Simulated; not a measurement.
# AlH4 (doublet): SPW92, PBE, revPBE over a scan of the distance Al1–H5, 6-31G, part 2 of 3

Gaussian basis; 6-31G, all electrons in the functionals. The steps go on from the part before.

### Step 16. PBE, 1.728 Å

Contents of in.yaml:

```yaml
crystal:
  periodic: [false, false, false]
  atoms:
    - {symbol: Al, position_ang: [-0.062019, 0.003873, -0.132589]}
    - {symbol: H, position_ang: [0.446570, 0.005528, 1.985951]}
    - {symbol: H, position_ang: [-0.319218, -0.005180, 1.956568]}
    - {symbol: H, position_ang: [0.731149, 1.387036, -0.188618]}
    - {symbol: H, position_ang: [0.801697, -1.491048, -0.204636]}
basis:
  gaussian: {orbitals: 6-31G}
magnetization: {spin_polarized: true, initial_magnetization: 1}
hamiltonian: {xc: {name: PBE}}
output: {orbitals: {seedname: orbitals}}
```

Launch:

```
$ dft run in.yaml --threads 1 --pin off --events-out ev --progress --plain --max-ram 2393MiB
```

The log of the run, cut to the lines that bear on the results:

```text
Functional definition: PBE
  name "PBE"
  cite "Perdew, Burke & Ernzerhof, Phys. Rev. Lett. 77, 3865 (1996) doi:10.1103/PhysRevLett.77.3865"
  parent pbe
[...]
266 factors; integrals over basis functions are off by at most 1.1e-3 eV
[...]
mean field -6654.39529714 eV, -244.5445166586 hartree, gradient 1.9e-5 eV, S^2 0.750621; 0 other end points of the search recorded, 0 dependent functions left out
reference -6654.39534026 eV, -244.5445182435 hartree; 9, 8 occupied and 12, 13 virtual orbitals, 266 factors
Total energy: -6654.39534026 eV, -244.5445182435 hartree
```

It took 0.54 s on 1 thread of Arm Neoverse V2, shared host.

From the report: ⟨S²⟩ of the determinant 0.751 (pure doublet: 0.75).

From 1.595 Å: +0.043 eV.

### Step 17. PBE, 1.965 Å

Contents of in.yaml:

```yaml
crystal:
  periodic: [false, false, false]
  atoms:
    - {symbol: Al, position_ang: [-0.065869, 0.010536, -0.132268]}
    - {symbol: H, position_ang: [0.442720, 0.012191, 1.986272]}
    - {symbol: H, position_ang: [-0.323068, 0.001483, 1.956889]}
    - {symbol: H, position_ang: [0.727299, 1.393699, -0.188297]}
    - {symbol: H, position_ang: [0.916308, -1.689417, -0.214196]}
basis:
  gaussian: {orbitals: 6-31G}
magnetization: {spin_polarized: true, initial_magnetization: 1}
hamiltonian: {xc: {name: PBE}}
output: {orbitals: {seedname: orbitals}}
```

The command is unchanged.

The log of the run, cut to the lines that bear on the results:

```text
Functional definition: PBE
  name "PBE"
  cite "Perdew, Burke & Ernzerhof, Phys. Rev. Lett. 77, 3865 (1996) doi:10.1103/PhysRevLett.77.3865"
  parent pbe
[...]
266 factors; integrals over basis functions are off by at most 1.1e-3 eV
[...]
mean field -6654.02203897 eV, -244.5307996740 hartree, gradient 6.1e-5 eV, S^2 0.750696; 0 other end points of the search recorded, 0 dependent functions left out
reference -6654.02208063 eV, -244.5308012051 hartree; 9, 8 occupied and 12, 13 virtual orbitals, 266 factors
Total energy: -6654.02208063 eV, -244.5308012051 hartree
```

Run time: 0.48 s. Hardware: 1 thread of Arm Neoverse V2, shared host.

From the report: ⟨S²⟩ of the determinant 0.751 (pure doublet: 0.75).

From 1.595 Å: +0.416 eV.

### Step 18. PBE, 2.207 Å

Contents of in.yaml:

```yaml
crystal:
  periodic: [false, false, false]
  atoms:
    - {symbol: Al, position_ang: [-0.069801, 0.017340, -0.131940]}
    - {symbol: H, position_ang: [0.438788, 0.018995, 1.986600]}
    - {symbol: H, position_ang: [-0.327000, 0.008287, 1.957217]}
    - {symbol: H, position_ang: [0.723367, 1.400503, -0.187969]}
    - {symbol: H, position_ang: [1.033338, -1.891970, -0.223958]}
basis:
  gaussian: {orbitals: 6-31G}
magnetization: {spin_polarized: true, initial_magnetization: 1}
hamiltonian: {xc: {name: PBE}}
output: {orbitals: {seedname: orbitals}}
```

The command is unchanged.

The log of the run, cut to the lines that bear on the results:

```text
Functional definition: PBE
  name "PBE"
  cite "Perdew, Burke & Ernzerhof, Phys. Rev. Lett. 77, 3865 (1996) doi:10.1103/PhysRevLett.77.3865"
  parent pbe
[...]
266 factors; integrals over basis functions are off by at most 1.1e-3 eV
[...]
mean field -6653.49496717 eV, -244.5114301428 hartree, gradient 9.5e-6 eV, S^2 0.751715; 0 other end points of the search recorded, 0 dependent functions left out
reference -6653.49500818 eV, -244.5114316497 hartree; 9, 8 occupied and 12, 13 virtual orbitals, 266 factors
Total energy: -6653.49500818 eV, -244.5114316497 hartree
```

It took 0.51 s on 1 thread of Arm Neoverse V2, shared host.

From the report: ⟨S²⟩ of the determinant 0.752 (pure doublet: 0.75).

From 1.595 Å: +0.943 eV.

### Step 19. PBE, 2.579 Å

Contents of in.yaml:

```yaml
crystal:
  periodic: [false, false, false]
  atoms:
    - {symbol: Al, position_ang: [-0.075844, 0.027800, -0.131436]}
    - {symbol: H, position_ang: [0.432745, 0.029455, 1.987104]}
    - {symbol: H, position_ang: [-0.333043, 0.018747, 1.957721]}
    - {symbol: H, position_ang: [0.717324, 1.410963, -0.187465]}
    - {symbol: H, position_ang: [1.213234, -2.203334, -0.238964]}
basis:
  gaussian: {orbitals: 6-31G}
magnetization: {spin_polarized: true, initial_magnetization: 1}
hamiltonian: {xc: {name: PBE}}
output: {orbitals: {seedname: orbitals}}
```

The command is unchanged.

The log of the run, cut to the lines that bear on the results:

```text
Functional definition: PBE
  name "PBE"
  cite "Perdew, Burke & Ernzerhof, Phys. Rev. Lett. 77, 3865 (1996) doi:10.1103/PhysRevLett.77.3865"
  parent pbe
[...]
266 factors; integrals over basis functions are off by at most 1.1e-3 eV
[...]
mean field -6652.71694961 eV, -244.4828385247 hartree, gradient 1.8e-5 eV, S^2 0.771443; 3 other end points of the search recorded, 0 dependent functions left out
reference -6652.71698935 eV, -244.4828399852 hartree; 9, 8 occupied and 12, 13 virtual orbitals, 266 factors
Total energy: -6652.71698935 eV, -244.4828399852 hartree
```

It took 0.69 s on 1 thread of Arm Neoverse V2, shared host.

From the report: ⟨S²⟩ of the determinant 0.771 (pure doublet: 0.75).

From 1.595 Å: +1.721 eV.

### Step 20. PBE, 2.910 Å

Contents of in.yaml:

```yaml
crystal:
  periodic: [false, false, false]
  atoms:
    - {symbol: Al, position_ang: [-0.081221, 0.037106, -0.130987]}
    - {symbol: H, position_ang: [0.427368, 0.038761, 1.987553]}
    - {symbol: H, position_ang: [-0.338420, 0.028053, 1.958170]}
    - {symbol: H, position_ang: [0.711947, 1.420269, -0.187016]}
    - {symbol: H, position_ang: [1.373302, -2.480381, -0.252317]}
basis:
  gaussian: {orbitals: 6-31G}
magnetization: {spin_polarized: true, initial_magnetization: 1}
hamiltonian: {xc: {name: PBE}}
output: {orbitals: {seedname: orbitals}}
```

Launched as before.

The log of the run, cut to the lines that bear on the results:

```text
Functional definition: PBE
  name "PBE"
  cite "Perdew, Burke & Ernzerhof, Phys. Rev. Lett. 77, 3865 (1996) doi:10.1103/PhysRevLett.77.3865"
  parent pbe
[...]
266 factors; integrals over basis functions are off by at most 1.1e-3 eV
[...]
mean field -6652.23633355 eV, -244.4651762102 hartree, gradient 1.3e-5 eV, S^2 0.834042; 1 other end points of the search recorded, 0 dependent functions left out
reference -6652.23637355 eV, -244.4651776803 hartree; 9, 8 occupied and 12, 13 virtual orbitals, 266 factors
Total energy: -6652.23637355 eV, -244.4651776803 hartree
```

It took 0.63 s on 1 thread of Arm Neoverse V2, shared host.

From the report: ⟨S²⟩ of the determinant 0.834 (pure doublet: 0.75).

From 1.595 Å: +2.202 eV.

### Step 21. PBE, 3.594 Å

Contents of in.yaml:

```yaml
crystal:
  periodic: [false, false, false]
  atoms:
    - {symbol: Al, position_ang: [-0.092332, 0.056338, -0.130060]}
    - {symbol: H, position_ang: [0.416257, 0.057993, 1.988480]}
    - {symbol: H, position_ang: [-0.349531, 0.047285, 1.959097]}
    - {symbol: H, position_ang: [0.700836, 1.439501, -0.186089]}
    - {symbol: H, position_ang: [1.704079, -3.052889, -0.279908]}
basis:
  gaussian: {orbitals: 6-31G}
magnetization: {spin_polarized: true, initial_magnetization: 1}
hamiltonian: {xc: {name: PBE}}
output: {orbitals: {seedname: orbitals}}
```

Launched as before.

The log of the run, cut to the lines that bear on the results:

```text
Functional definition: PBE
  name "PBE"
  cite "Perdew, Burke & Ernzerhof, Phys. Rev. Lett. 77, 3865 (1996) doi:10.1103/PhysRevLett.77.3865"
  parent pbe
[...]
267 factors; integrals over basis functions are off by at most 1.1e-3 eV
[...]
mean field -6651.88006976 eV, -244.4520837575 hartree, gradient 2.3e-5 eV, S^2 0.810879; 4 other end points of the search recorded, 0 dependent functions left out
reference -6651.88011093 eV, -244.4520852703 hartree; 9, 8 occupied and 12, 13 virtual orbitals, 267 factors
Total energy: -6651.88011093 eV, -244.4520852703 hartree
```

Run time: 0.84 s. Hardware: 1 thread of Arm Neoverse V2, shared host.

From the report: ⟨S²⟩ of the determinant 0.811 (pure doublet: 0.75).

From 1.595 Å: +2.558 eV.

### Step 22. PBE, 4.319 Å

Contents of in.yaml:

```yaml
crystal:
  periodic: [false, false, false]
  atoms:
    - {symbol: Al, position_ang: [-0.104110, 0.076722, -0.129078]}
    - {symbol: H, position_ang: [0.404479, 0.078377, 1.989462]}
    - {symbol: H, position_ang: [-0.361309, 0.067669, 1.960079]}
    - {symbol: H, position_ang: [0.689058, 1.459885, -0.185107]}
    - {symbol: H, position_ang: [2.054682, -3.659713, -0.309154]}
basis:
  gaussian: {orbitals: 6-31G}
magnetization: {spin_polarized: true, initial_magnetization: 1}
hamiltonian: {xc: {name: PBE}}
output: {orbitals: {seedname: orbitals}}
```

The command is unchanged.

The log of the run, cut to the lines that bear on the results:

```text
Functional definition: PBE
  name "PBE"
  cite "Perdew, Burke & Ernzerhof, Phys. Rev. Lett. 77, 3865 (1996) doi:10.1103/PhysRevLett.77.3865"
  parent pbe
[...]
267 factors; integrals over basis functions are off by at most 1.1e-3 eV
[...]
mean field -6651.84127129 eV, -244.4506579399 hartree, gradient 5.0e-6 eV, S^2 0.752555; 2 other end points of the search recorded, 0 dependent functions left out
reference -6651.84131316 eV, -244.4506594788 hartree; 9, 8 occupied and 12, 13 virtual orbitals, 267 factors
Total energy: -6651.84131316 eV, -244.4506594788 hartree
```

It took 0.81 s on 1 thread of Arm Neoverse V2, shared host.

From the report: ⟨S²⟩ of the determinant 0.753 (pure doublet: 0.75).

From 1.595 Å: +2.597 eV.

### Step 23. PBE, 5.540 Å

Contents of in.yaml:

```yaml
crystal:
  periodic: [false, false, false]
  atoms:
    - {symbol: Al, position_ang: [-0.123945, 0.111053, -0.127423]}
    - {symbol: H, position_ang: [0.384644, 0.112708, 1.991117]}
    - {symbol: H, position_ang: [-0.381144, 0.102000, 1.961734]}
    - {symbol: H, position_ang: [0.669223, 1.494216, -0.183452]}
    - {symbol: H, position_ang: [2.645147, -4.681689, -0.358408]}
basis:
  gaussian: {orbitals: 6-31G}
magnetization: {spin_polarized: true, initial_magnetization: 1}
hamiltonian: {xc: {name: PBE}}
output: {orbitals: {seedname: orbitals}}
```

Launched as before.

The log of the run, cut to the lines that bear on the results:

```text
Functional definition: PBE
  name "PBE"
  cite "Perdew, Burke & Ernzerhof, Phys. Rev. Lett. 77, 3865 (1996) doi:10.1103/PhysRevLett.77.3865"
  parent pbe
[...]
266 factors; integrals over basis functions are off by at most 1.1e-3 eV
[...]
mean field -6651.82961694 eV, -244.4502296506 hartree, gradient 4.4e-6 eV, S^2 0.750000; 2 other end points of the search recorded, 0 dependent functions left out
reference -6651.82966318 eV, -244.4502313499 hartree; 9, 8 occupied and 12, 13 virtual orbitals, 266 factors
Total energy: -6651.82966318 eV, -244.4502313499 hartree
```

It took 1.4 s on 1 thread of Arm Neoverse V2, shared host.

From the report: ⟨S²⟩ of the determinant 0.750 (pure doublet: 0.75).

From 1.595 Å: +2.608 eV.

### Step 24. revPBE, 1.290 Å

Contents of in.yaml:

```yaml
crystal:
  periodic: [false, false, false]
  atoms:
    - {symbol: Al, position_ang: [-0.054904, -0.008442, -0.133182]}
    - {symbol: H, position_ang: [0.453685, -0.006787, 1.985358]}
    - {symbol: H, position_ang: [-0.312103, -0.017495, 1.955975]}
    - {symbol: H, position_ang: [0.738264, 1.374721, -0.189211]}
    - {symbol: H, position_ang: [0.589884, -1.124442, -0.186967]}
basis:
  gaussian: {orbitals: 6-31G}
magnetization: {spin_polarized: true, initial_magnetization: 1}
hamiltonian: {xc: {name: revPBE}}
```

Same command.

The log of the run, cut to the lines that bear on the results:

```text
Functional definition: revPBE
  name "revPBE"
  cite "Zhang & Yang, Phys. Rev. Lett. 80, 890 (1998) doi:10.1103/PhysRevLett.80.890"
  cite "Perdew, Burke & Ernzerhof, Phys. Rev. Lett. 77, 3865 (1996) doi:10.1103/PhysRevLett.77.3865"
[...]
266 factors; integrals over basis functions are off by at most 1.1e-3 eV
[...]
mean field -6656.13864158 eV, -244.6085833854 hartree, gradient 5.8e-5 eV, S^2 0.750880; 0 other end points of the search recorded, 0 dependent functions left out
reference -6656.13869519 eV, -244.6085853552 hartree; 9, 8 occupied and 12, 13 virtual orbitals, 266 factors
Total energy: -6656.13869519 eV, -244.6085853552 hartree
```

Run time: 0.45 s. Hardware: 1 thread of Arm Neoverse V2, shared host.

From the report: ⟨S²⟩ of the determinant 0.751 (pure doublet: 0.75).

### Step 25. revPBE, 1.425 Å

Contents of in.yaml:

```yaml
crystal:
  periodic: [false, false, false]
  atoms:
    - {symbol: Al, position_ang: [-0.057097, -0.004647, -0.132999]}
    - {symbol: H, position_ang: [0.451492, -0.002992, 1.985541]}
    - {symbol: H, position_ang: [-0.314296, -0.013700, 1.956158]}
    - {symbol: H, position_ang: [0.736071, 1.378516, -0.189028]}
    - {symbol: H, position_ang: [0.655169, -1.237437, -0.192413]}
basis:
  gaussian: {orbitals: 6-31G}
magnetization: {spin_polarized: true, initial_magnetization: 1}
hamiltonian: {xc: {name: revPBE}}
```

Same command.

The log of the run, cut to the lines that bear on the results:

```text
Functional definition: revPBE
  name "revPBE"
  cite "Zhang & Yang, Phys. Rev. Lett. 80, 890 (1998) doi:10.1103/PhysRevLett.80.890"
  cite "Perdew, Burke & Ernzerhof, Phys. Rev. Lett. 77, 3865 (1996) doi:10.1103/PhysRevLett.77.3865"
[...]
266 factors; integrals over basis functions are off by at most 1.1e-3 eV
[...]
mean field -6656.89001868 eV, -244.6361959842 hartree, gradient 6.2e-5 eV, S^2 0.750835; 0 other end points of the search recorded, 0 dependent functions left out
reference -6656.89007267 eV, -244.6361979685 hartree; 9, 8 occupied and 12, 13 virtual orbitals, 266 factors
Total energy: -6656.89007267 eV, -244.6361979685 hartree
```

It took 0.45 s on 1 thread of Arm Neoverse V2, shared host.

From the report: ⟨S²⟩ of the determinant 0.751 (pure doublet: 0.75).

### Step 26. revPBE, 1.595 Å

Contents of in.yaml:

```yaml
crystal:
  periodic: [false, false, false]
  atoms:
    - {symbol: Al, position_ang: [-0.059867, 0.000147, -0.132768]}
    - {symbol: H, position_ang: [0.448722, 0.001802, 1.985772]}
    - {symbol: H, position_ang: [-0.317066, -0.008906, 1.956389]}
    - {symbol: H, position_ang: [0.733301, 1.383310, -0.188797]}
    - {symbol: H, position_ang: [0.737612, -1.380129, -0.199290]}
basis:
  gaussian: {orbitals: 6-31G}
magnetization: {spin_polarized: true, initial_magnetization: 1}
hamiltonian: {xc: {name: revPBE}}
```

Same command.

The log of the run, cut to the lines that bear on the results:

```text
Functional definition: revPBE
  name "revPBE"
  cite "Zhang & Yang, Phys. Rev. Lett. 80, 890 (1998) doi:10.1103/PhysRevLett.80.890"
  cite "Perdew, Burke & Ernzerhof, Phys. Rev. Lett. 77, 3865 (1996) doi:10.1103/PhysRevLett.77.3865"
[...]
266 factors; integrals over basis functions are off by at most 1.1e-3 eV
[...]
mean field -6657.20290335 eV, -244.6476942841 hartree, gradient 6.8e-5 eV, S^2 0.750789; 0 other end points of the search recorded, 0 dependent functions left out
reference -6657.20295749 eV, -244.6476962734 hartree; 9, 8 occupied and 12, 13 virtual orbitals, 266 factors
Total energy: -6657.20295749 eV, -244.6476962734 hartree
```

Wall time 0.45 s (1 thread of Arm Neoverse V2, shared host).

From the report: ⟨S²⟩ of the determinant 0.751 (pure doublet: 0.75).

### Step 27. revPBE, 1.728 Å

Contents of in.yaml:

```yaml
crystal:
  periodic: [false, false, false]
  atoms:
    - {symbol: Al, position_ang: [-0.062019, 0.003873, -0.132589]}
    - {symbol: H, position_ang: [0.446570, 0.005528, 1.985951]}
    - {symbol: H, position_ang: [-0.319218, -0.005180, 1.956568]}
    - {symbol: H, position_ang: [0.731149, 1.387036, -0.188618]}
    - {symbol: H, position_ang: [0.801697, -1.491048, -0.204636]}
basis:
  gaussian: {orbitals: 6-31G}
magnetization: {spin_polarized: true, initial_magnetization: 1}
hamiltonian: {xc: {name: revPBE}}
```

The command is unchanged.

The log of the run, cut to the lines that bear on the results:

```text
Functional definition: revPBE
  name "revPBE"
  cite "Zhang & Yang, Phys. Rev. Lett. 80, 890 (1998) doi:10.1103/PhysRevLett.80.890"
  cite "Perdew, Burke & Ernzerhof, Phys. Rev. Lett. 77, 3865 (1996) doi:10.1103/PhysRevLett.77.3865"
[...]
266 factors; integrals over basis functions are off by at most 1.1e-3 eV
[...]
mean field -6657.16445388 eV, -244.6462812920 hartree, gradient 2.1e-5 eV, S^2 0.750764; 0 other end points of the search recorded, 0 dependent functions left out
reference -6657.16450734 eV, -244.6462832566 hartree; 9, 8 occupied and 12, 13 virtual orbitals, 266 factors
Total energy: -6657.16450734 eV, -244.6462832566 hartree
```

It took 0.48 s on 1 thread of Arm Neoverse V2, shared host.

From the report: ⟨S²⟩ of the determinant 0.751 (pure doublet: 0.75).

From 1.595 Å: +0.038 eV.

### Step 28. revPBE, 1.965 Å

Contents of in.yaml:

```yaml
crystal:
  periodic: [false, false, false]
  atoms:
    - {symbol: Al, position_ang: [-0.065869, 0.010536, -0.132268]}
    - {symbol: H, position_ang: [0.442720, 0.012191, 1.986272]}
    - {symbol: H, position_ang: [-0.323068, 0.001483, 1.956889]}
    - {symbol: H, position_ang: [0.727299, 1.393699, -0.188297]}
    - {symbol: H, position_ang: [0.916308, -1.689417, -0.214196]}
basis:
  gaussian: {orbitals: 6-31G}
magnetization: {spin_polarized: true, initial_magnetization: 1}
hamiltonian: {xc: {name: revPBE}}
```

The command is unchanged.

The log of the run, cut to the lines that bear on the results:

```text
Functional definition: revPBE
  name "revPBE"
  cite "Zhang & Yang, Phys. Rev. Lett. 80, 890 (1998) doi:10.1103/PhysRevLett.80.890"
  cite "Perdew, Burke & Ernzerhof, Phys. Rev. Lett. 77, 3865 (1996) doi:10.1103/PhysRevLett.77.3865"
[...]
266 factors; integrals over basis functions are off by at most 1.1e-3 eV
[...]
mean field -6656.79706649 eV, -244.6327800545 hartree, gradient 6.5e-5 eV, S^2 0.750815; 0 other end points of the search recorded, 0 dependent functions left out
reference -6656.79711817 eV, -244.6327819538 hartree; 9, 8 occupied and 12, 13 virtual orbitals, 266 factors
Total energy: -6656.79711817 eV, -244.6327819538 hartree
```

It took 0.45 s on 1 thread of Arm Neoverse V2, shared host.

From the report: ⟨S²⟩ of the determinant 0.751 (pure doublet: 0.75).

From 1.595 Å: +0.406 eV.

### Step 29. revPBE, 2.207 Å

Contents of in.yaml:

```yaml
crystal:
  periodic: [false, false, false]
  atoms:
    - {symbol: Al, position_ang: [-0.069801, 0.017340, -0.131940]}
    - {symbol: H, position_ang: [0.438788, 0.018995, 1.986600]}
    - {symbol: H, position_ang: [-0.327000, 0.008287, 1.957217]}
    - {symbol: H, position_ang: [0.723367, 1.400503, -0.187969]}
    - {symbol: H, position_ang: [1.033338, -1.891970, -0.223958]}
basis:
  gaussian: {orbitals: 6-31G}
magnetization: {spin_polarized: true, initial_magnetization: 1}
hamiltonian: {xc: {name: revPBE}}
```

Launched as before.

The log of the run, cut to the lines that bear on the results:

```text
Functional definition: revPBE
  name "revPBE"
  cite "Zhang & Yang, Phys. Rev. Lett. 80, 890 (1998) doi:10.1103/PhysRevLett.80.890"
  cite "Perdew, Burke & Ernzerhof, Phys. Rev. Lett. 77, 3865 (1996) doi:10.1103/PhysRevLett.77.3865"
[...]
266 factors; integrals over basis functions are off by at most 1.1e-3 eV
[...]
mean field -6656.27449920 eV, -244.6135760608 hartree, gradient 1.0e-5 eV, S^2 0.751733; 0 other end points of the search recorded, 0 dependent functions left out
reference -6656.27455005 eV, -244.6135779294 hartree; 9, 8 occupied and 12, 13 virtual orbitals, 266 factors
Total energy: -6656.27455005 eV, -244.6135779294 hartree
```

It took 0.51 s on 1 thread of Arm Neoverse V2, shared host.

From the report: ⟨S²⟩ of the determinant 0.752 (pure doublet: 0.75).

From 1.595 Å: +0.928 eV.

### Step 30. revPBE, 2.579 Å

Contents of in.yaml:

```yaml
crystal:
  periodic: [false, false, false]
  atoms:
    - {symbol: Al, position_ang: [-0.075844, 0.027800, -0.131436]}
    - {symbol: H, position_ang: [0.432745, 0.029455, 1.987104]}
    - {symbol: H, position_ang: [-0.333043, 0.018747, 1.957721]}
    - {symbol: H, position_ang: [0.717324, 1.410963, -0.187465]}
    - {symbol: H, position_ang: [1.213234, -2.203334, -0.238964]}
basis:
  gaussian: {orbitals: 6-31G}
magnetization: {spin_polarized: true, initial_magnetization: 1}
hamiltonian: {xc: {name: revPBE}}
```

The command is unchanged.

The log of the run, cut to the lines that bear on the results:

```text
Functional definition: revPBE
  name "revPBE"
  cite "Zhang & Yang, Phys. Rev. Lett. 80, 890 (1998) doi:10.1103/PhysRevLett.80.890"
  cite "Perdew, Burke & Ernzerhof, Phys. Rev. Lett. 77, 3865 (1996) doi:10.1103/PhysRevLett.77.3865"
[...]
266 factors; integrals over basis functions are off by at most 1.1e-3 eV
[...]
mean field -6655.50055423 eV, -244.5851341078 hartree, gradient 1.8e-5 eV, S^2 0.771193; 3 other end points of the search recorded, 0 dependent functions left out
reference -6655.50060351 eV, -244.5851359185 hartree; 9, 8 occupied and 12, 13 virtual orbitals, 266 factors
Total energy: -6655.50060351 eV, -244.5851359185 hartree
```

Run time: 0.66 s. Hardware: 1 thread of Arm Neoverse V2, shared host.

From the report: ⟨S²⟩ of the determinant 0.771 (pure doublet: 0.75).

From 1.595 Å: +1.702 eV.

### Step 31. revPBE, 2.910 Å

Contents of in.yaml:

```yaml
crystal:
  periodic: [false, false, false]
  atoms:
    - {symbol: Al, position_ang: [-0.081221, 0.037106, -0.130987]}
    - {symbol: H, position_ang: [0.427368, 0.038761, 1.987553]}
    - {symbol: H, position_ang: [-0.338420, 0.028053, 1.958170]}
    - {symbol: H, position_ang: [0.711947, 1.420269, -0.187016]}
    - {symbol: H, position_ang: [1.373302, -2.480381, -0.252317]}
basis:
  gaussian: {orbitals: 6-31G}
magnetization: {spin_polarized: true, initial_magnetization: 1}
hamiltonian: {xc: {name: revPBE}}
```

The command is unchanged.

The log of the run, cut to the lines that bear on the results:

```text
Functional definition: revPBE
  name "revPBE"
  cite "Zhang & Yang, Phys. Rev. Lett. 80, 890 (1998) doi:10.1103/PhysRevLett.80.890"
  cite "Perdew, Burke & Ernzerhof, Phys. Rev. Lett. 77, 3865 (1996) doi:10.1103/PhysRevLett.77.3865"
[...]
266 factors; integrals over basis functions are off by at most 1.1e-3 eV
[...]
mean field -6655.02097070 eV, -244.5675097381 hartree, gradient 4.3e-5 eV, S^2 0.837118; 0 other end points of the search recorded, 0 dependent functions left out
reference -6655.02102030 eV, -244.5675115609 hartree; 9, 8 occupied and 12, 13 virtual orbitals, 266 factors
Total energy: -6655.02102030 eV, -244.5675115609 hartree
```

Run time: 0.54 s. Hardware: 1 thread of Arm Neoverse V2, shared host.

From the report: ⟨S²⟩ of the determinant 0.837 (pure doublet: 0.75).

From 1.595 Å: +2.182 eV.

(Part 2 of 3 ends here.)
